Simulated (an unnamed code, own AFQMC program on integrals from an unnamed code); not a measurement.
**AlNH2 (singlet): AFQMC on the coupled-cluster ladder at distance Al1–N2 = 2.836 Å, cc-pVDZ**

How near does AFQMC come to the top of the ladder for AlNH2 (singlet)?

Computed with the unnamed code, Gaussian basis, and an in-house AFQMC program on its integrals; all values are calculated. Level: cc-pVDZ, frozen cores.

The runs, in order: PBE (unrestricted); r2SCAN (unrestricted); PBE0 (unrestricted); B3LYP (unrestricted); wB97M-V (unrestricted); B2PLYP (unrestricted); CCSD(T) on RHF; CCSDT(Q) on RHF; Phaseless AFQMC, CISD trial on RHF; UHF; CCSD(T) on UHF; CCSDT(Q) on UHF; Phaseless AFQMC, CISD trial on UHF.

5 further runs of the same task are left out: 5 that didn't finish.

### 1 The geometry

The geometry derives from a PBE0/def2-TZVP stationary point (not a proven minimum). One bond is set to the value named and the two fragments are kept rigid.

4 atoms, charge 0, spin multiplicity 1.

Atoms are counted from 1 here; the program's logs count them from 0.

Bond lengths: Al1–H3 1.584 Å, Al1–H4 1.584 Å. Angles: H3–Al1–H4 131.2°.

Coordinates:

```xyz
4
AlH2N
Al    0.0000    0.0000    0.8930
N     0.0000    0.0000   -1.9430
H     0.0000    1.4429    1.5478
H     0.0000   -1.4429    1.5478
```

### 2 PBE (unrestricted)

Contents of in.yaml:

```yaml
crystal:
  periodic: [false, false, false]
  atoms:
    - {symbol: Al, position_ang: [0.000000, 0.000000, 0.893007]}
    - {symbol: N, position_ang: [0.000000, 0.000000, -1.942993]}
    - {symbol: H, position_ang: [0.000000, 1.442863, 1.547824]}
    - {symbol: H, position_ang: [0.000000, -1.442863, 1.547824]}
basis:
  gaussian: {orbitals: cc-pVDZ}
magnetization: {spin_polarized: true, initial_magnetization: 0}
hamiltonian: {xc: {name: PBE}}
output: {orbitals: {seedname: orbitals}}
```

Launch:

```bash
$ dft run in.yaml --threads 1 --pin off --events-out ev --progress --plain --max-ram 1382MiB
```

The program printed:

```text
Functional definition: PBE
  name "PBE"
  cite "Perdew, Burke & Ernzerhof, Phys. Rev. Lett. 77, 3865 (1996) doi:10.1103/PhysRevLett.77.3865"
  parent pbe
  parameter kappa = 0.804
  parameter beta = 0.06672455060314922
  exchange = pbe_x(kappa = kappa, mu = beta*pi^2/3)
  correlation = pbe_c(beta = beta)
402 factors; integrals over basis functions are off by at most 9.6e-4 eV
mean field evaluation 1: about -8101.7028 eV, gradient 2.4e1 eV
mean field evaluation 2: about -8023.7563 eV, gradient 6.3e1 eV
mean field evaluation 4: about -8035.2323 eV, gradient 7.9e1 eV
mean field evaluation 8: about -8105.8092 eV, gradient 1.6e-2 eV
mean field evaluation 16: about -8107.1320 eV, gradient 2.0e0 eV
mean field evaluation 32: about -8106.6204 eV, gradient 1.6e0 eV
mean field evaluation 64: about -8106.2372 eV, gradient 6.8e-1 eV
mean field evaluation 96: about -8107.4386 eV, gradient 3.7e-1 eV
mean field evaluation 128: about -8105.8401 eV, gradient 6.2e-1 eV
mean field -8107.43924769 eV, -297.9428969331 hartree, gradient 1.1e-6 eV, S^2 1.002148; 17 other end points of the search recorded, 0 dependent functions left out
reference -8107.43928529 eV, -297.9428983148 hartree; 11, 11 occupied and 31, 31 virtual orbitals, 402 factors
Total energy: -8107.43928529 eV, -297.9428983148 hartree
```

It took 9.5 s on 1 thread of Arm Neoverse V2, shared host.

From the report: ⟨S²⟩ of the determinant 1.002 (pure singlet: 0.00). The determinant is far from a pure spin state, so its energy mixes those of several spin states (harmless only where they are near-degenerate, as at dissociation).

### 3 r2SCAN (unrestricted)

in.yaml: that of step 2 with these lines changed.

```diff
@@ -10,3 +10,2 @@
 magnetization: {spin_polarized: true, initial_magnetization: 0}
-hamiltonian: {xc: {name: PBE}}
-output: {orbitals: {seedname: orbitals}}
+hamiltonian: {xc: {name: r2SCAN}}
```

Same command.

The program printed, shortened:

```text
Functional definition: r2SCAN
  name "r2SCAN"
  cite "Furness, Kaplan, Ning, Perdew & Sun, J. Phys. Chem. Lett. 11, 8208 (2020) doi:10.1021/acs.jpclett.0c02405"
  cite "Furness, Kaplan, Ning, Perdew & Sun, J. Phys. Chem. Lett. 11, 9248 (2020) doi:10.1021/acs.jpclett.0c03077"
  parent r2scan
[...]
402 factors; integrals over basis functions are off by at most 9.6e-4 eV
[...]
mean field -8111.52757406 eV, -298.0931401560 hartree, gradient 6.2e-6 eV, S^2 1.009057; 18 other end points of the search recorded, 0 dependent functions left out
reference -8111.52758859 eV, -298.0931406898 hartree; 11, 11 occupied and 31, 31 virtual orbitals, 402 factors
Total energy: -8111.52758859 eV, -298.0931406898 hartree
```

Wall time 36 s (1 thread of Arm Neoverse V2, shared host).

From the report: ⟨S²⟩ of the determinant 1.009 (pure singlet: 0.00). The determinant is far from a pure spin state, so its energy mixes those of several spin states (harmless only where they are near-degenerate, as at dissociation).

### 4 PBE0 (unrestricted)

in.yaml: that of step 3 with these lines changed.

```diff
@@ -10,2 +10,3 @@
 magnetization: {spin_polarized: true, initial_magnetization: 0}
-hamiltonian: {xc: {name: r2SCAN}}
+hamiltonian: {xc: {name: PBE0}}
+output: {orbitals: {seedname: orbitals}}
```

Same command.

The program printed, shortened:

```text
Functional definition: PBE0
  name "PBE0"
  cite "Adamo & Barone, J. Chem. Phys. 110, 6158 (1999) doi:10.1063/1.478522"
  cite "Perdew, Burke & Ernzerhof, Phys. Rev. Lett. 77, 3865 (1996) doi:10.1103/PhysRevLett.77.3865"
  parent pbe
[...]
402 factors; integrals over basis functions are off by at most 9.6e-4 eV
[...]
mean field -8108.06312277 eV, -297.9658239192 hartree, gradient 2.1e-6 eV, S^2 1.025623; 9 other end points of the search recorded, 0 dependent functions left out
reference -8108.06315095 eV, -297.9658249548 hartree; 11, 11 occupied and 31, 31 virtual orbitals, 402 factors
Total energy: -8108.06315095 eV, -297.9658249548 hartree
```

Wall time 16 s (1 thread of Arm Neoverse V2, shared host).

From the report: ⟨S²⟩ of the determinant 1.026 (pure singlet: 0.00). The determinant is far from a pure spin state, so its energy mixes those of several spin states (harmless only where they are near-degenerate, as at dissociation).

### 5 B3LYP (unrestricted)

in.yaml: that of step 4 with these lines changed.

```diff
@@ -10,3 +10,2 @@
 magnetization: {spin_polarized: true, initial_magnetization: 0}
-hamiltonian: {xc: {name: PBE0}}
-output: {orbitals: {seedname: orbitals}}
+hamiltonian: {xc: {name: B3LYP}}
```

Launched as before.

The program printed, shortened:

```text
Functional definition: B3LYP
  name "B3LYP"
  cite "Stephens, Devlin, Chabalowski & Frisch, J. Phys. Chem. 98, 11623 (1994) doi:10.1021/j100096a001"
  cite "Becke, Phys. Rev. A 38, 3098 (1988) doi:10.1103/PhysRevA.38.3098"
  cite "Lee, Yang & Parr, Phys. Rev. B 37, 785 (1988) doi:10.1103/PhysRevB.37.785"
  cite "Vosko, Wilk & Nusair, Can. J. Phys. 58, 1200 (1980) doi:10.1139/p80-159"
[...]
402 factors; integrals over basis functions are off by at most 9.6e-4 eV
[...]
mean field -8113.77819041 eV, -298.1758487813 hartree, gradient 3.5e-6 eV, S^2 1.002512; 7 other end points of the search recorded, 0 dependent functions left out
reference -8113.77841152 eV, -298.1758569069 hartree; 11, 11 occupied and 31, 31 virtual orbitals, 402 factors
Total energy: -8113.77841152 eV, -298.1758569069 hartree
```

Wall time 7 s (1 thread of Arm Neoverse V2, shared host).

From the report: ⟨S²⟩ of the determinant 1.003 (pure singlet: 0.00). The determinant is far from a pure spin state, so its energy mixes those of several spin states (harmless only where they are near-degenerate, as at dissociation).

### 6 wB97M-V (unrestricted)

in.yaml: that of step 5 with these lines changed.

```diff
@@ -10,2 +10,3 @@
 magnetization: {spin_polarized: true, initial_magnetization: 0}
-hamiltonian: {xc: {name: B3LYP}}
+hamiltonian: {xc: {name: wB97M-V}}
+output: {orbitals: {seedname: orbitals}}
```

The command is unchanged.

The program printed, shortened:

```text
Functional definition: wB97M-V
  name "wB97M-V"
  cite "Mardirossian & Head-Gordon, J. Chem. Phys. 144, 214110 (2016) doi:10.1063/1.4952647"
  cite "Becke, J. Chem. Phys. 107, 8554 (1997) doi:10.1063/1.475007"
  cite "Vydrov & Van Voorhis, J. Chem. Phys. 133, 244103 (2010) doi:10.1063/1.3521275"
  # Of w^i u^j: cxij and so on, Table III.
[...]
  gx(w, u) = 1 - cx + cx01*u + cx10*w
  gss(w, u) = css00 + css04*u^4 + css10*w + css20*w^2 + css43*w^4*u^3
  gos(w, u) = cos00 + cos10*w + (cos20 + cos21*u)*w^2 + (cos60 + cos61*u)*w^6
[...]
      + integral(e_c_pw_mod_opposite_spin*gos(b97_w_opposite, b97_u_opposite)) + vv10(b, c)
402 factors; integrals over basis functions are off by at most 9.6e-4 eV
136 factors; integrals over basis functions are off by at most 1.2e-5 eV
[...]
mean field -8111.55655335 eV, -298.0942051249 hartree, gradient 1.9e-6 eV, S^2 1.001329; 7 other end points of the search recorded, 0 dependent functions left out
reference -8111.55659753 eV, -298.0942067488 hartree; 11, 11 occupied and 31, 31 virtual orbitals, 402 factors
Total energy: -8111.55659753 eV, -298.0942067488 hartree
```

Run time: 35 s. Hardware: 1 thread of Arm Neoverse V2, shared host.

From the report: ⟨S²⟩ of the determinant 1.001 (pure singlet: 0.00). The determinant is far from a pure spin state, so its energy mixes those of several spin states (harmless only where they are near-degenerate, as at dissociation).

### 7 B2PLYP (unrestricted)

in.yaml: that of step 6 with these lines changed.

```diff
@@ -10,3 +10,3 @@
 magnetization: {spin_polarized: true, initial_magnetization: 0}
-hamiltonian: {xc: {name: wB97M-V}}
-output: {orbitals: {seedname: orbitals}}
+hamiltonian: {xc: {name: B2PLYP}}
+correlation: {electrons: outside_noble_gas}
```

Same command.

The program printed, shortened:

```text
Functional definition: B2PLYP
  name "B2PLYP"
  cite "Grimme, J. Chem. Phys. 124, 034108 (2006) doi:10.1063/1.2148954"
  cite "Becke, Phys. Rev. A 38, 3098 (1988) doi:10.1103/PhysRevA.38.3098"
  cite "Lee, Yang & Parr, Phys. Rev. B 37, 785 (1988) doi:10.1103/PhysRevB.37.785"
[...]
402 factors; integrals over basis functions are off by at most 9.6e-4 eV
[...]
mean field -8106.71134218 eV, -297.9161468989 hartree, gradient 2.4e-10 eV, S^2 1.357753; 13 other end points of the search recorded, 0 dependent functions left out
6 core orbitals not correlated: weight in the atoms' cores, before any rotation towards them, 1.000 or more for the frozen orbitals, at most 0.000 for the correlated occupied ones
reference -8106.71148479 eV, -297.9161521396 hartree; 5, 5 occupied and 31, 31 virtual orbitals, 402 factors
second order -5.19843324 eV of doubles, -0.00000000 eV of singles
Total energy: -8108.11506176 eV, -297.9677326421 hartree
```

Run time: 24 s. Hardware: 1 thread of Arm Neoverse V2, shared host.

From the report: ⟨S²⟩ of the determinant 1.358 (pure singlet: 0.00). The determinant is far from a pure spin state, so its energy mixes those of several spin states (harmless only where they are near-degenerate, as at dissociation).

### 8 CCSD(T) on RHF

in.yaml: that of step 7 with these lines changed.

```diff
@@ -9,4 +9,3 @@
   gaussian: {orbitals: cc-pVDZ}
-magnetization: {spin_polarized: true, initial_magnetization: 0}
-hamiltonian: {xc: {name: B2PLYP}}
-correlation: {electrons: outside_noble_gas}
+magnetization: {spin_polarized: false}
+correlation: {method: ccsd_t, electrons: outside_noble_gas, hamiltonian_folder: ham}
```

Launched as before.

The program printed, shortened:

```text
Functional definition: HF
  name "HF"
  cite "Fock, Z. Phys. 61, 126 (1930) doi:10.1007/BF01340294"
  parent pbe
[...]
402 factors; integrals over basis functions are off by at most 9.6e-4 eV
[...]
mean field -8089.00531062 eV, -297.2654622407 hartree, gradient 6.2e-6 eV, S^2 0.000000; 9 other end points of the search recorded, 0 dependent functions left out; unrestricted orbitals would lower it
[...]
determinant -8089.00531062 eV, -297.2654622407 hartree, with singles and doubles -8095.45556606 eV, -297.5025047557 hartree
determinant -8088.94865716 eV, -297.2633802642 hartree, with singles and doubles -8095.38388225 eV, -297.4998704243 hartree
determinant -8086.41627625 eV, -297.1703169823 hartree, with singles and doubles -8092.86956920 eV, -297.4074711241 hartree
determinant -8089.00531062 eV, -297.2654622407 hartree, with singles and doubles -8095.53780101 eV, -297.5055268344 hartree
determinant -8088.94865716 eV, -297.2633802642 hartree, with singles and doubles -8095.47885898 eV, -297.5033607548 hartree
unrestricted determinant -8091.58923873 eV, -297.3604198473 hartree, S^2 1.6804
6 core orbitals not correlated: weight in the atoms' cores, before any rotation towards them, 1.000 or more for the frozen orbitals, at most 0.000 for the correlated occupied ones
reference -8089.00531062 eV, -297.2654622407 hartree; 5, 5 occupied and 31, 31 virtual orbitals, 402 factors
second order -5.18917202 eV of doubles, -0.00000000 eV of singles
cycle   1  -6.53248500 eV  change    5.4e-6 eV  update   4.2e-6
perturbative correction -0.32264778 eV, -0.0118570872 hartree
Total energy: -8095.86044341 eV, -297.5173837239 hartree
```

Wall time 3.1 s (1 thread of Arm Neoverse V2, shared host).

From the report: correlation -6.8551 eV; T1 0.032; largest double amplitude 0.23.

This run also writes the integrals to the folder ham.

### 9 CCSDT(Q) on RHF

in.yaml: that of step 8 with these lines changed.

```diff
@@ -10,2 +10,2 @@
 magnetization: {spin_polarized: false}
-correlation: {method: ccsd_t, electrons: outside_noble_gas, hamiltonian_folder: ham}
+correlation: {method: ccsdt_q, electrons: outside_noble_gas}
```

Launched as before.

The program printed, shortened:

```text
Functional definition: HF
  name "HF"
  cite "Fock, Z. Phys. 61, 126 (1930) doi:10.1007/BF01340294"
  parent pbe
[...]
763 factors; integrals over basis functions are off by at most 1.8e-7 eV
[...]
mean field -8089.00534768 eV, -297.2654636024 hartree, gradient 6.5e-6 eV, S^2 0.000000; 9 other end points of the search recorded, 0 dependent functions left out; unrestricted orbitals would lower it
[...]
determinant -8089.00534768 eV, -297.2654636024 hartree, with singles and doubles -8095.45561302 eV, -297.5025064816 hartree
determinant -8088.94869005 eV, -297.2633814731 hartree, with singles and doubles -8095.38392435 eV, -297.4998719715 hartree
determinant -8086.41633126 eV, -297.1703190038 hartree, with singles and doubles -8092.86963080 eV, -297.4074733878 hartree
determinant -8089.00534768 eV, -297.2654636024 hartree, with singles and doubles -8095.53784890 eV, -297.5055285943 hartree
determinant -8088.94869005 eV, -297.2633814731 hartree, with singles and doubles -8095.47890765 eV, -297.5033625434 hartree
[...]
unrestricted determinant -8091.58929823 eV, -297.3604220337 hartree, S^2 1.6804
6 core orbitals not correlated: weight in the atoms' cores, before any rotation towards them, 1.000 or more for the frozen orbitals, at most 0.000 for the correlated occupied ones
reference -8089.00534768 eV, -297.2654636024 hartree; 5, 5 occupied and 31, 31 virtual orbitals, 763 factors
second order -5.18922562 eV of doubles, -0.00000000 eV of singles
cycle   1  -5.90343958 eV  change   -7.1e-1 eV  update   1.2e-1
[...]
cycle  35  -7.05739984 eV  change   -9.8e-7 eV  update   1.0e-6
perturbative correction -0.07627651 eV, -0.0028031101 hartree
WARN: these amplitudes may be one of several solutions (largest doubles amplitude 0.62, level shift 0.00 eV)
Total energy: -8096.13902403 eV, -297.5276213729 hartree
```

It took 8.5 s on 1 thread of Arm Neoverse V2, shared host.

From the report: correlation -7.1337 eV; T1 0.036; largest double amplitude 0.62. The report flags that the cluster equations may have other roots.

### 10 Phaseless AFQMC, CISD trial on RHF

It reads the integrals that the CCSD(T) run on this determinant wrote.

Launch:

```bash
$ afqmc ham --method phaseless --trial cisd --walkers 60 --populations 1 --least-time 40 --time-step 0.005 --steps-per-block 50 --equilibration-blocks 40 --max-blocks 300 --target-error 0.00076 --factor-cut 1e-05 --seed 1683 --release-times 0.24,0.51,0.99,1.62,2.4 --release-step 0.03 --release-every 4 --taylor-order 6
```

The program printed:

```text
orbitals 36  electrons 5 5  factors 250 of 402
reference energy -297.26546224 Eh
CCSD correlation -0.24006494 Eh in 20 cycles, weight of the determinant in the CISD state 0.7831
energy of the start -297.505527 Eh
 block  time / (1/Eh)  mean weight  energy / Eh
     1     0.250  1.0003  -297.501879
     2     0.500  1.0001  -297.503590
     3     0.750  0.9994  -297.504234
     4     1.000  1.0004  -297.506148
     5     1.250  0.9979  -297.506042
     6     1.500  1.0023  -297.506295
     7     1.750  0.9978  -297.505922
     8     2.000  0.9989  -297.504058
     9     2.250  1.0000  -297.506521
    10     2.500  0.9973  -297.507878
    17     4.250  1.0003  -297.510194
    25     6.250  0.9994  -297.515748
    33     8.250  1.0015  -297.519841
    41    10.250  1.0003  -297.503665
    49    12.250  1.0005  -297.510152
    57    14.250  1.0010  -297.524860
    65    16.250  1.0014  -297.517642
    73    18.250  1.0010  -297.518615
    81    20.250  0.9974  -297.528373
    89    22.250  0.9974  -297.523951
    97    24.250  1.0000  -297.510316
   105    26.250  1.0041  -297.567937
   113    28.250  1.0002  -297.521824
   121    30.250  1.0022  -297.529254
   129    32.250  1.0010  -297.516357
   137    34.250  1.0019  -297.533711
   145    36.250  1.0005  -297.525777
   153    38.250  1.0003  -297.535410
   161    40.250  0.9990  -297.511734
   169    42.250  0.9998  -297.515554
   177    44.250  1.0010  -297.529436
   185    46.250  1.0002  -297.533700
   193    48.250  0.9980  -297.531201
   201    50.250  0.9967  -297.518512
   209    52.250  0.9968  -297.529242
   217    54.250  1.0009  -297.544267
   225    56.250  1.0022  -297.520447
   233    58.250  1.0005  -297.513952
   241    60.250  1.0016  -297.524115
   249    62.250  1.0003  -297.540015
   257    64.250  0.9993  -297.531845
   265    66.250  1.0005  -297.522544
   273    68.250  1.0012  -297.529761
   281    70.250  0.9978  -297.529926
   289    72.250  1.0003  -297.505157
   297    74.250  1.0020  -297.518250
   305    76.250  1.0017  -297.520564
   313    78.250  1.0003  -297.515603
   321    80.250  1.0008  -297.525930
   329    82.250  1.0015  -297.540751
   337    84.250  1.0005  -297.524393
blocks merged  error / Eh  count
     1  0.000682  300
     2  0.000861  150
     4  0.001044  75
     8  0.001238  37
    16  0.001227  18
    32  0.001479  9
released: time / (1/Eh)  energy / Eh  error  mean overlap
  0.24  -297.522658  0.001367  1.0096
  0.51  -297.524062  0.001376  1.0068
  0.99  -297.525412  0.002104  0.9983
  1.62  -297.522938  0.002826  0.9919
  2.40  -297.520976  0.003926  1.0021
energy -297.522556 +/- 0.001238 Eh
```

Energy -8096.0012 ± 0.0337 eV. Caveats: constraint bias not in the error; error above the target.

### 11 UHF

in.yaml: that of step 9 with these lines changed.

```diff
@@ -9,3 +9,4 @@
   gaussian: {orbitals: cc-pVDZ}
-magnetization: {spin_polarized: false}
-correlation: {method: ccsdt_q, electrons: outside_noble_gas}
+magnetization: {spin_polarized: true, initial_magnetization: 0}
+hamiltonian: {xc: hf}
+output: {orbitals: {seedname: orbitals}}
```

Launch:

```bash
$ dft run in.yaml --threads 1 --pin off --events-out ev --progress --plain --max-ram 1382MiB
```

The program printed, shortened:

```text
Functional definition: HF
  name "HF"
  cite "Fock, Z. Phys. 61, 126 (1930) doi:10.1007/BF01340294"
  parent pbe
[...]
402 factors; integrals over basis functions are off by at most 9.6e-4 eV
[...]
mean field -8091.58923964 eV, -297.3604198808 hartree, gradient 9.3e-6 eV, S^2 1.680380; 14 other end points of the search recorded, 0 dependent functions left out
reference -8091.58923964 eV, -297.3604198808 hartree; 11, 11 occupied and 31, 31 virtual orbitals, 402 factors
Total energy: -8091.58923964 eV, -297.3604198808 hartree
```

It took 1.7 s on 1 thread of Arm Neoverse V2, shared host.

From the report: ⟨S²⟩ of the determinant 1.680 (pure singlet: 0.00). The determinant is far from a pure spin state, so its energy mixes those of several spin states (harmless only where they are near-degenerate, as at dissociation).

### 12 CCSD(T) on UHF

in.yaml: that of step 11 with these lines changed.

```diff
@@ -10,3 +10,2 @@
 magnetization: {spin_polarized: true, initial_magnetization: 0}
-hamiltonian: {xc: hf}
-output: {orbitals: {seedname: orbitals}}
+correlation: {method: ccsd_t, electrons: outside_noble_gas, hamiltonian_folder: ham}
```

Same command.

The program printed, shortened:

```text
Functional definition: HF
  name "HF"
  cite "Fock, Z. Phys. 61, 126 (1930) doi:10.1007/BF01340294"
  parent pbe
[...]
402 factors; integrals over basis functions are off by at most 9.6e-4 eV
[...]
mean field -8091.58923964 eV, -297.3604198808 hartree, gradient 3.4e-11 eV, S^2 1.680381; 33 other end points of the search recorded, 0 dependent functions left out
determinant -8091.58923964 eV, -297.3604198808 hartree, with singles and doubles -8096.97954836 eV, -297.5585100723 hartree
determinant -8091.58497075 eV, -297.3602630018 hartree, with singles and doubles -8096.97973864 eV, -297.5585170649 hartree
determinant -8090.44243882 eV, -297.3182757278 hartree, with singles and doubles -8095.32811402 eV, -297.4978209797 hartree
determinant -8090.07378468 eV, -297.3047279379 hartree, with singles and doubles -8095.35473110 eV, -297.4987991392 hartree
[...]
determinant -8088.40584704 eV, -297.2434323605 hartree, with singles and doubles -8093.82557125 eV, -297.4426035514 hartree
determinant -8091.58923964 eV, -297.3604198808 hartree, with singles and doubles -8097.18618250 eV, -297.5661037371 hartree
determinant -8091.58497075 eV, -297.3602630018 hartree, with singles and doubles -8097.18690324 eV, -297.5661302236 hartree
6 core orbitals not correlated: weight in the atoms' cores, before any rotation towards them, 1.000 or more for the frozen orbitals, at most 0.000 for the correlated occupied ones
reference -8091.58497075 eV, -297.3602630018 hartree; 5, 5 occupied and 31, 31 virtual orbitals, 402 factors
second order -3.68624072 eV of doubles, -0.00000000 eV of singles
cycle   1  -5.60193678 eV  change   -4.3e-6 eV  update   4.2e-6
perturbative correction -0.49633445 eV, -0.0182399546 hartree
WARN: the results are in doubt because among natural orbitals the method converges to other amplitudes
Total energy: -8097.68324198 eV, -297.5843703358 hartree
In doubt: among natural orbitals the method converges to other amplitudes
```

Wall time 11 s (1 thread of Arm Neoverse V2, shared host).

From the report: ⟨S²⟩ of the determinant 1.681 (pure singlet: 0.00); correlation -6.0983 eV; T1 0.082; largest double amplitude 0.31. The determinant is far from a pure spin state, so its energy mixes those of several spin states (harmless only where they are near-degenerate, as at dissociation). The program marks this result as in doubt; its last lines say why.

This run also writes the integrals to the folder ham.

(Continued in part 2 of 2.)
